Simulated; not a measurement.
GdN (rock salt): measured values beside static-lattice DFT from the program (plane waves, PAW), each functional on its own relaxed cell.

Basis and source of the measured values:
- a, V: temperature not stated; as given in F. Natali, B.J. Ruck, N.O.V. Plank et al., Progress in Materials Science (2013), arXiv:1208.2410
- B₀: temperature not stated; as given in K Doll, Journal of Physics Condensed Matter (2008), arXiv:0801.3152

| quantity | measured | r²SCAN |
|---|---|---|
| a (Å) | 4.974 | … |
| V (Å³/atom) | 15.38 | … |
| B₀ (GPa) | 192 | … |

Question: Some entries are withheld; supply them.

Answer: 
- a (Å), r²SCAN: 4.974
- V (Å³/atom), r²SCAN: 15.38
- B₀ (GPa), r²SCAN: 158

Where the basis is not the static lattice, differences also hold thermal and zero-point effects, which the calculations leave out.

Caveat: open 4f shells can settle in a state that is not the lowest. Spin orders computed, not proven ground states: GdN, rock salt ferromagnetic. The cell was relaxed under the symmetry of its start. No Hubbard U is applied. Spin–orbit coupling is left out wherever it is not named.

Potentials: the later of the program's two PAW sets.

The program is a plane-wave DFT code.
